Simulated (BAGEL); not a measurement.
**SiH3Cl (chlorosilane): PBE0/3-21G (density fitting with qzvpp-jkfit)**

Aim: the energy of SiH3Cl (chlorosilane). 

The calculation is run with BAGEL 1.2.2.

2 further runs of the same task are left out: 2 that didn't finish.

## 1. Starting point

SiH3Cl has 5 atoms, charge 0, and is taken as a singlet. SMILES: `[SiH3]Cl`. The coordinates come from a PBE0-D4/def2-TZVP relaxation.

Bond lengths: Si1–Cl2 2.054 Å, Si1–H3 1.481 Å, Si1–H4 1.481 Å, Si1–H5 1.481 Å. Angles: Cl2–Si1–H3 108.5°, Cl2–Si1–H4 108.5°, Cl2–Si1–H5 108.5°, H3–Si1–H4 110.4°, H3–Si1–H5 110.4°, H4–Si1–H5 110.4°.

## 2. A single-point energy at PBE0/3-21G (density fitting with qzvpp-jkfit)

dft.json reads:

```json
{ "bagel" : [

{
  "title" : "molecule",
  "basis" : "3-21g",
  "df_basis" : "qzvpp-jkfit",
  "geometry" : [
    { "atom" : "Si", "xyz" : [    -0.21164933,     0.03514891,    -0.05839254 ] },
    { "atom" : "Cl", "xyz" : [     3.47388353,    -0.97037436,     0.62342065 ] },
    { "atom" : "H", "xyz" : [    -1.79694057,    -0.92275327,     2.03920346 ] },
    { "atom" : "H", "xyz" : [    -1.01043656,    -1.10681259,    -2.48480088 ] },
    { "atom" : "H", "xyz" : [    -0.36055974,     2.82589645,    -0.19785433 ] }
  ]
},

{
  "title" : "ks",
  "xc_func" : "pbe0"
},

{
  "title" : "print",
  "file" : "orbitals.molden",
  "orbitals" : true
}

]}
```

The run is started by

```sh
BAGEL_NUM_THREADS=1 BAGEL dft.json > dft.out
```

**Question.** What will come out? Wanted: total energy; dipole moment; HOMO energy; LUMO energy; HOMO–LUMO gap.

Computed results:

At PBE0/3-21G (density fitting with qzvpp-jkfit):

| quantity | value |
| --- | --- |
| total energy | -747.46947 Eh |
| dipole moment | 2.40 D |
| HOMO energy | -8.99 eV |
| LUMO energy | -0.21 eV |
| HOMO–LUMO gap | 8.79 eV |

**Reading.** The measured dipole moment is 1.31 D (NIST CCCBDB); the computed value is 1.09 D (84 %) too high.

**Sources of the measured values.**

From NIST CCCBDB, for the gas: dipole moment 1.31 D.

The BAGEL run behind this (5 atoms in its input) took 3.9 s on one thread of AMD EPYC 7571. The host was shared, so the time is rough.
